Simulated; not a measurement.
**Si2 (quintet): one geometry, many settings**

Aim: run Si2 (quintet) at one geometry under a spread of methods and options, and see what each costs and gives.

Program: an electronic-structure code, Gaussian basis. Level of theory: the settings change from run to run. These are calculated values, not measurements.

15 further runs of the same task are left out: 2 that didn't finish, 13 set aside as unsound or not needed.

### Step 1. What is computed

The geometry is a PBE0/def2-TZVP stationary point (not a proven minimum) of the parent state, kept for this charge and spin.

2 atoms, charge 0, spin multiplicity 5.

Atoms are counted from 1 here; the program's logs count them from 0.

Bond lengths: Si1–Si2 2.255 Å.

### Step 2. BCCD/def2-SVP

The input, in.yaml:

```yaml
crystal:
  periodic: [false, false, false]
  atoms:
    - {symbol: Si, position_ang: [0.000000, 0.000000, 0.000000]}
    - {symbol: Si, position_ang: [0.000000, 0.000000, 2.254714]}
basis:
  gaussian: {orbitals: def2-SVP}
magnetization: {spin_polarized: false, initial_magnetization: 4}
hamiltonian: {xc: {name: PBE0}}
correlation: {method: bccd, electrons: valence, diis_vectors: 1}
output: {forces: true}
```

Started as:

```
$ dft run in.yaml --threads 1 --pin off --events-out ev --progress --plain --max-ram 2393MiB
```

The log of the run, shortened:

```text
Functional definition: PBE0
  name "PBE0"
  cite "Adamo & Barone, J. Chem. Phys. 110, 6158 (1999) doi:10.1063/1.478522"
  cite "Perdew, Burke & Ernzerhof, Phys. Rev. Lett. 77, 3865 (1996) doi:10.1103/PhysRevLett.77.3865"
  parent pbe
[...]
332 factors; integrals over basis functions are off by at most 1.3e-3 eV
[...]
mean field -15738.23017839 eV, -578.3692913001 hartree, gradient 9.2e-7 eV, S^2 6.000000; 2 other end points of the search recorded, 0 dependent functions left out
[...]
10 core orbitals not correlated: weight in the atoms' cores, before any rotation towards them, 1.000 or more for the frozen orbitals, at most 0.000 for the correlated occupied ones
reference -15715.19510481 eV, -577.5227679601 hartree; 6, 2 occupied and 20, 24 virtual orbitals, 332 factors
second order -3.27485069 eV of doubles, -0.10988595 eV of singles
cycle   1  -3.87418887 eV  change   -4.9e-1 eV  update   6.8e-2
[...]
cycle  13  -4.07803212 eV  change    1.4e-6 eV  update   1.0e-6
[...]
Total energy: -15719.27313693 eV, -577.6726328761 hartree
Atom 0 at     0.000000     0.000000     0.000000 Å, force    -0.000000     0.000000    -1.892198 eV/Å
Atom 1 at     0.000000     0.000000     2.254714 Å, force    -0.000000     0.000000     1.892198 eV/Å
Dipole moment:     0.000000    -0.000000     0.000000 e Å
```

Run time: 2.1 s. Hardware: 1 thread of Arm Neoverse V2, shared host.

From the report: correlation -4.0780 eV; largest double amplitude 0.12.

### Step 3. CCSDT(Q) on ROHF/def2-SVP

The input, in.yaml:

```yaml
crystal:
  periodic: [false, false, false]
  atoms:
    - {symbol: Si, position_ang: [0.000000, 0.000000, 0.000000]}
    - {symbol: Si, position_ang: [0.000000, 0.000000, 2.254714]}
basis:
  gaussian: {orbitals: def2-SVP}
magnetization: {spin_polarized: false, initial_magnetization: 4}
correlation: {method: ccsdt_q, electrons: outside_noble_gas}
scf: {omitted_lower_state_checks: [cluster_reference]}
```

Same command.

The log of the run, shortened:

```text
Functional definition: HF
  name "HF"
  cite "Fock, Z. Phys. 61, 126 (1930) doi:10.1007/BF01340294"
  parent pbe
[...]
513 factors; integrals over basis functions are off by at most 1.3e-7 eV
[...]
mean field -15715.34686096 eV, -577.5283448957 hartree, gradient 2.8e-6 eV, S^2 6.000000; 4 other end points of the search recorded, 0 dependent functions left out
10 core orbitals not correlated: weight in the atoms' cores, before any rotation towards them, 1.000 or more for the frozen orbitals, at most 0.000 for the correlated occupied ones
reference -15715.34686096 eV, -577.5283448957 hartree; 6, 2 occupied and 20, 24 virtual orbitals, 513 factors
second order -3.16918150 eV of doubles, -0.04215398 eV of singles
cycle   1  -3.76968885 eV  change   -5.6e-1 eV  update   8.3e-2
[...]
cycle  15  -4.20444889 eV  change    3.7e-7 eV  update   1.9e-7
perturbative correction -0.01103686 eV, -0.0004055971 hartree
Total energy: -15719.56234672 eV, -577.6832611398 hartree
Checks for a lower state left out: cluster_reference
```

Run time: 3.1 s. Hardware: 1 thread of Arm Neoverse V2, shared host.

From the report: correlation -4.2155 eV; T1 0.017; largest double amplitude 0.15.

### Step 4. NEVPT4(SD)(6,7)/cc-pVDZ

The input, in.yaml:

```yaml
crystal:
  periodic: [false, false, false]
  atoms:
    - {symbol: Si, position_ang: [0.000000, 0.000000, 0.000000]}
    - {symbol: Si, position_ang: [0.000000, 0.000000, 2.254714]}
basis:
  gaussian: {orbitals: cc-pVDZ}
magnetization: {spin_polarized: false, initial_magnetization: 4}
correlation: {method: fic_nevpt4_sd, electrons: valence, active_space: {window: {electrons: 6, orbitals: 7}, states: [{multiplicity: 5, weights: [1, 0.5]}, {multiplicity: 7, weights: [1]}]}}
accuracy: high
```

The command is unchanged.

The log of the run, shortened:

```text
Functional definition: HF
  name "HF"
  cite "Fock, Z. Phys. 61, 126 (1930) doi:10.1007/BF01340294"
  parent pbe
[...]
694 factors; integrals over basis functions are off by at most 3.0e-9 eV
[...]
mean field -15720.58264509 eV, -577.7207564133 hartree, gradient 4.7e-8 eV, S^2 6.000000; 4 other end points of the search recorded, 0 dependent functions left out
reference -15720.58264509 eV, -577.7207564133 hartree; 16, 12 occupied and 20, 24 virtual orbitals, 694 factors
state -15721.32774175 eV, -577.7481382107 hartree
state -15721.30079443 eV, -577.7471479148 hartree
state -15721.32774175 eV, -577.7481382107 hartree; corrected -15724.80735607 eV, -577.8760116783 hartree
state -15721.30079443 eV, -577.7471479148 hartree; corrected -15724.80718776 eV, -577.8760054929 hartree
state -15718.32377103 eV, -577.6377443230 hartree
state -15718.32377103 eV, -577.6377443230 hartree; corrected -15721.08605672 eV, -577.7392564498 hartree
Total energy: -15723.31880267 eV, -577.8213083498 hartree
```

It took 2 s on 1 thread of Arm Neoverse V2, shared host.

From the report: 18 determinants; active occupations (of the averaged states) 1.55, 1.02, 0.99, 0.99, 0.81, 0.63, 0.01.

### Step 5. MRCISD+Q(relaxed)(4,8)/cc-pVDZ

The input, in.yaml:

```yaml
crystal:
  periodic: [false, false, false]
  atoms:
    - {symbol: Si, position_ang: [0.000000, 0.000000, 0.000000]}
    - {symbol: Si, position_ang: [0.000000, 0.000000, 2.254714]}
basis:
  gaussian: {orbitals: cc-pVDZ}
magnetization: {spin_polarized: false, initial_magnetization: 4}
correlation: {method: fic_mrcisd_q_relaxed, electrons: outside_noble_gas, active_space: {window: {electrons: 4, orbitals: 8}}}
accuracy: high
```

Same command.

The log of the run, shortened:

```text
Functional definition: HF
  name "HF"
  cite "Fock, Z. Phys. 61, 126 (1930) doi:10.1007/BF01340294"
  parent pbe
[...]
694 factors; integrals over basis functions are off by at most 3.0e-9 eV
[...]
mean field -15720.58264509 eV, -577.7207564133 hartree, gradient 4.7e-8 eV, S^2 6.000000; 4 other end points of the search recorded, 0 dependent functions left out
reference -15720.58264509 eV, -577.7207564133 hartree; 16, 12 occupied and 20, 24 virtual orbitals, 694 factors
state -15720.90572170 eV, -577.7326292598 hartree
contracted CI cycle   1: correlation 0.00000000 eV, 0.0000000000 hartree, residual 1.12e1 eV
contracted CI cycle   2: correlation -3.41976238 eV, -0.1256739495 hartree, residual 2.34e0 eV
contracted CI cycle   3: correlation -3.57583715 eV, -0.1314095914 hartree, residual 8.85e-1 eV
[...]
contracted CI cycle   8: correlation -3.60360460 eV, -0.1324300264 hartree, residual 6.75e-3 eV
contracted CI cycle   9: correlation -3.60360585 eV, -0.1324300725 hartree, residual 2.15e-3 eV
contracted CI cycle  10: correlation -3.60360598 eV, -0.1324300770 hartree, residual 6.68e-4 eV
contracted CI cycle  11: correlation -3.60360599 eV, -0.1324300775 hartree, residual 2.19e-4 eV
contracted CI cycle  12: correlation -3.60360599 eV, -0.1324300775 hartree, residual 7.22e-5 eV
contracted CI cycle  13: correlation -3.60360599 eV, -0.1324300775 hartree, residual 2.56e-5 eV
contracted CI cycle  14: correlation -3.60360599 eV, -0.1324300775 hartree, residual 9.17e-6 eV
contracted CI cycle  15: correlation -3.60360599 eV, -0.1324300775 hartree, residual 2.95e-6 eV
contracted CI cycle  16: correlation -3.60360599 eV, -0.1324300775 hartree, residual 9.93e-7 eV
state -15720.90572170 eV, -577.7326292598 hartree; corrected -15724.95833517 eV, -577.8815600578 hartree
Total energy: -15724.95833517 eV, -577.8815600578 hartree
```

Wall time 3.5 s (1 thread of Arm Neoverse V2, shared host).

From the report: 10 determinants; active occupations 1.00, 0.99, 0.99, 0.99, 0.01, 0.01, 0.01, 0.00.

### Step 6. MP2 on UHF/def2-SVPD

The input, in.yaml:

```yaml
crystal:
  periodic: [false, false, false]
  atoms:
    - {symbol: Si, position_ang: [0.000000, 0.000000, 0.000000]}
    - {symbol: Si, position_ang: [0.000000, 0.000000, 2.254714]}
basis:
  gaussian: {orbitals: def2-SVPD}
magnetization: {spin_polarized: true, initial_magnetization: 4}
correlation: {method: mp2, electrons: valence}
scf: {lower_state_search: light}
```

The command is unchanged.

The log of the run:

```text
Functional definition: HF
  name "HF"
  cite "Fock, Z. Phys. 61, 126 (1930) doi:10.1007/BF01340294"
  parent pbe
  exchange = exact_x
  correlation = 0
460 factors; integrals over basis functions are off by at most 9.2e-4 eV
mean field evaluation 1: about -15715.1674 eV, gradient 4.7e0 eV
mean field evaluation 2: about -15715.1680 eV, gradient 4.7e0 eV
mean field evaluation 4: about -15715.5150 eV, gradient 4.3e-1 eV
mean field evaluation 8: about -15715.5188 eV, gradient 3.5e-4 eV
mean field evaluation 16: about -15715.5188 eV, gradient 4.9e-5 eV
mean field evaluation 32: about -15715.2868 eV, gradient 1.6e0 eV
mean field -15715.51882766 eV, -577.5346645551 hartree, gradient 1.1e-6 eV, S^2 6.010037; 6 other end points of the search recorded, 0 dependent functions left out
10 core orbitals not correlated: weight in the atoms' cores, before any rotation towards them, 1.000 or more for the frozen orbitals, at most 0.000 for the correlated occupied ones
reference -15715.51882766 eV, -577.5346645551 hartree; 6, 2 occupied and 32, 36 virtual orbitals, 460 factors
second order -3.30520904 eV of doubles, -0.00000000 eV of singles
Total energy: -15718.82403670 eV, -577.6561287471 hartree
```

Wall time 0.45 s (1 thread of Arm Neoverse V2, shared host).

From the report: ⟨S²⟩ of the determinant 6.010 (pure quintet: 6.00).

### Step 7. CCSD(T)/cc-pVTZ

The input, in.yaml:

```yaml
crystal:
  periodic: [false, false, false]
  atoms:
    - {symbol: Si, position_ang: [0.000000, 0.000000, 0.000000]}
    - {symbol: Si, position_ang: [0.000000, 0.000000, 2.254714]}
basis:
  gaussian: {orbitals: cc-pVTZ}
magnetization: {spin_polarized: true, initial_magnetization: 4}
hamiltonian: {xc: {name: r2SCAN}}
correlation: {method: ccsd_t, electrons: outside_noble_gas}
scf: {omitted_lower_state_checks: [cluster_reference]}
```

Same command.

The log of the run, shortened:

```text
Functional definition: r2SCAN
  name "r2SCAN"
  cite "Furness, Kaplan, Ning, Perdew & Sun, J. Phys. Chem. Lett. 11, 8208 (2020) doi:10.1021/acs.jpclett.0c02405"
  cite "Furness, Kaplan, Ning, Perdew & Sun, J. Phys. Chem. Lett. 11, 9248 (2020) doi:10.1021/acs.jpclett.0c03077"
  parent r2scan
[...]
419 factors; integrals over basis functions are off by at most 1.0e-3 eV
[...]
mean field -15748.93811117 eV, -578.7628005718 hartree, gradient 1.0e-6 eV, S^2 6.003351; 2 other end points of the search recorded, 0 dependent functions left out
10 core orbitals not correlated: weight in the atoms' cores, before any rotation towards them, 1.000 or more for the frozen orbitals, at most 0.000 for the correlated occupied ones
reference -15720.85326597 eV, -577.7307015471 hartree; 6, 2 occupied and 52, 56 virtual orbitals, 419 factors
second order -4.14175107 eV of doubles, -0.11489041 eV of singles
cycle   1  -4.66214262 eV  change   -4.1e-1 eV  update   6.7e-2
[...]
cycle   9  -4.85931766 eV  change    7.1e-6 eV  update   8.5e-6
perturbative correction -0.29737997 eV, -0.0109285123 hartree
Total energy: -15726.00996360 eV, -577.9202066897 hartree
Checks for a lower state left out: cluster_reference
```

Run time: 4.9 s. Hardware: 1 thread of Arm Neoverse V2, shared host.

From the report: ⟨S²⟩ of the determinant 6.003 (pure quintet: 6.00); correlation -5.1567 eV; T1 0.013; largest double amplitude 0.10. The orbitals are Kohn-Sham ones, so correlation energy and T1 don't compare with those on Hartree-Fock orbitals.

### Step 8. CCSD on UHF/cc-pVTZ-DK

The input, in.yaml:

```yaml
crystal:
  periodic: [false, false, false]
  atoms:
    - {symbol: Si, position_ang: [0.000000, 0.000000, 0.000000]}
    - {symbol: Si, position_ang: [0.000000, 0.000000, 2.254714]}
basis:
  gaussian: {orbitals: cc-pVTZ-DK}
magnetization: {spin_polarized: true, initial_magnetization: 4}
correlation: {method: ccsd, electrons: outside_noble_gas}
scf: {lower_state_search: off}
output: {forces: true}
```

Same command.

The log of the run, shortened:

```text
Functional definition: HF
  name "HF"
  cite "Fock, Z. Phys. 61, 126 (1930) doi:10.1007/BF01340294"
  parent pbe
[...]
419 factors; integrals over basis functions are off by at most 1.0e-3 eV
[...]
mean field -15753.91620412 eV, -578.9457421134 hartree, gradient 1.6e-6 eV, S^2 6.010503; 0 other end points of the search recorded, 0 dependent functions left out
10 core orbitals not correlated: weight in the atoms' cores, before any rotation towards them, 1.000 or more for the frozen orbitals, at most 0.000 for the correlated occupied ones
reference -15753.91620412 eV, -578.9457421134 hartree; 6, 2 occupied and 52, 56 virtual orbitals, 419 factors
second order -3.93386244 eV of doubles, -0.00000000 eV of singles
cycle   1  -4.47202968 eV  change   -5.4e-1 eV  update   7.2e-2
[...]
cycle  12  -4.69453736 eV  change    2.4e-8 eV  update   3.5e-7
[...]
Total energy: -15758.61074147 eV, -579.1182631792 hartree
Relativity: scalar
Atom 0 at     0.000000     0.000000     0.000000 Å, force    -0.000000    -0.000000    -1.830924 eV/Å
Atom 1 at     0.000000     0.000000     2.254714 Å, force     0.000000     0.000000     1.830924 eV/Å
Dipole moment:    -0.000000     0.000000     0.000000 e Å
Checks for a lower state left out: starts, cluster_reference, orbital_swaps, neighbouring_geometries, increment
```

Run time: 3.3 s. Hardware: 1 thread of Arm Neoverse V2, shared host.

From the report: ⟨S²⟩ of the determinant 6.011 (pure quintet: 6.00); correlation -4.6945 eV; T1 0.017; largest double amplitude 0.10.

### Step 9. CCSD(T) on UHF/cc-pVTZ

The input, in.yaml:

```yaml
crystal:
  periodic: [false, false, false]
  atoms:
    - {symbol: Si, position_ang: [0.000000, 0.000000, 0.000000]}
    - {symbol: Si, position_ang: [0.000000, 0.000000, 2.254714]}
basis:
  gaussian: {orbitals: cc-pVTZ}
magnetization: {spin_polarized: true, initial_magnetization: 4}
correlation: {method: ccsd_t, electrons: outside_noble_gas}
scf: {lower_state_search: off}
```

The command is unchanged.

The log of the run, shortened:

```text
Functional definition: HF
  name "HF"
  cite "Fock, Z. Phys. 61, 126 (1930) doi:10.1007/BF01340294"
  parent pbe
[...]
419 factors; integrals over basis functions are off by at most 1.0e-3 eV
[...]
mean field -15721.12030921 eV, -577.7405152054 hartree, gradient 3.0e-6 eV, S^2 6.010521; 0 other end points of the search recorded, 0 dependent functions left out
10 core orbitals not correlated: weight in the atoms' cores, before any rotation towards them, 1.000 or more for the frozen orbitals, at most 0.000 for the correlated occupied ones
reference -15721.12030921 eV, -577.7405152054 hartree; 6, 2 occupied and 52, 56 virtual orbitals, 419 factors
second order -3.93662727 eV of doubles, -0.00000000 eV of singles
cycle   1  -4.47518767 eV  change   -5.4e-1 eV  update   7.3e-2
[...]
cycle   9  -4.69867599 eV  change    9.8e-6 eV  update   8.6e-6
perturbative correction -0.28108614 eV, -0.0103297249 hartree
Total energy: -15726.10007133 eV, -577.9235180879 hartree
Checks for a lower state left out: stability, starts, cluster_reference, orbital_swaps, neighbouring_geometries, increment
```

It took 0.93 s on 1 thread of Arm Neoverse V2, shared host.

From the report: ⟨S²⟩ of the determinant 6.011 (pure quintet: 6.00); correlation -4.9798 eV; T1 0.017; largest double amplitude 0.10.

### Step 10. CCSD(T) on UHF/def2-SVP

Changes to in.yaml since step 9:

```diff
@@ -6,5 +6,5 @@
 basis:
-  gaussian: {orbitals: cc-pVTZ}
+  gaussian: {orbitals: def2-SVP}
 magnetization: {spin_polarized: true, initial_magnetization: 4}
 correlation: {method: ccsd_t, electrons: outside_noble_gas}
-scf: {lower_state_search: off}
+accuracy: high
```

Same command.

The log of the run, shortened:

```text
Functional definition: HF
  name "HF"
  cite "Fock, Z. Phys. 61, 126 (1930) doi:10.1007/BF01340294"
  parent pbe
[...]
552 factors; integrals over basis functions are off by at most 4.0e-9 eV
[...]
mean field -15715.41398455 eV, -577.5308116420 hartree, gradient 8.0e-8 eV, S^2 6.007666; 9 other end points of the search recorded, 0 dependent functions left out
determinant -15715.41398455 eV, -577.5308116420 hartree, with singles and doubles -15719.34620225 eV, -577.6753179772 hartree
determinant -15712.79198514 eV, -577.4344549409 hartree, with singles and doubles -15716.70260638 eV, -577.5781676206 hartree
determinant -15712.36442092 eV, -577.4187422458 hartree, with singles and doubles -15716.26727310 eV, -577.5621694180 hartree
determinant -15712.08166372 eV, -577.4083511102 hartree, with singles and doubles -15716.49313325 eV, -577.5704696252 hartree
10 core orbitals not correlated: weight in the atoms' cores, before any rotation towards them, 1.000 or more for the frozen orbitals, at most 0.000 for the correlated occupied ones
reference -15715.41398455 eV, -577.5308116420 hartree; 6, 2 occupied and 20, 24 virtual orbitals, 552 factors
second order -3.12544544 eV of doubles, -0.00000000 eV of singles
cycle   1  -3.93207696 eV  change    1.4e-4 eV  update   3.2e-4
[...]
cycle  14  -3.93199155 eV  change   3.8e-10 eV  update  8.3e-10
perturbative correction -0.16678117 eV, -0.0061290948 hartree
Total energy: -15719.51275727 eV, -577.6814387613 hartree
```

It took 1.2 s on 1 thread of Arm Neoverse V2, shared host.

From the report: ⟨S²⟩ of the determinant 6.008 (pure quintet: 6.00); correlation -4.0988 eV; T1 0.014; largest double amplitude 0.12.

### Step 11. The runs in one table

Where basis and cores are those of an earlier UCCSDT(Q)/cc-pVTZ run (-15726.1689 eV), and the state is the same kind, the miss against it is given.

```tsv
level	correlated	functions	energy (eV)	from UCCSDT(Q) (meV)	time
BCCD/def2-SVP (on PBE0 orbitals)	valence	36	-15719.2731		2.1 s
CCSDT(Q) on ROHF/def2-SVP	outside noble gas	36	-15719.5623		3.1 s
NEVPT4(SD)(6,7)/cc-pVDZ (mean of several states)	valence	36	-15723.3188		2 s
MRCISD+Q(relaxed)(4,8)/cc-pVDZ	outside noble gas	36	-15724.9583		3.5 s
MP2 on UHF/def2-SVPD	valence	48	-15718.8240		0.45 s
CCSD(T)/cc-pVTZ (on r2SCAN orbitals)	outside noble gas	68	-15726.0100	158.9	4.9 s
CCSD on UHF/cc-pVTZ-DK	outside noble gas	68	-15758.6107		3.3 s
CCSD(T) on UHF/cc-pVTZ	outside noble gas	68	-15726.1001	68.8	0.93 s
CCSD(T) on UHF/def2-SVP	outside noble gas	36	-15719.5128		1.2 s
```

### Step 12. Results

| quantity | value |
| --- | --- |
| runs | 9 |
| quickest | MP2 on UHF/def2-SVPD, 0.45 s |
| slowest | CCSD(T)/cc-pVTZ (on r2SCAN orbitals), 4.9 s |

What this shows: Total energies in different bases, with other cores or another treatment of relativity can't be set against each other. CCSD(T)/cc-pVTZ (on r2SCAN orbitals) took 11 times as long as MP2 on UHF/def2-SVPD; the jobs differ in more than the method. Among the correlated runs with a miss given, it spans +69 to +159 meV. Cores frozen from Kohn-Sham orbitals shift the total energy.
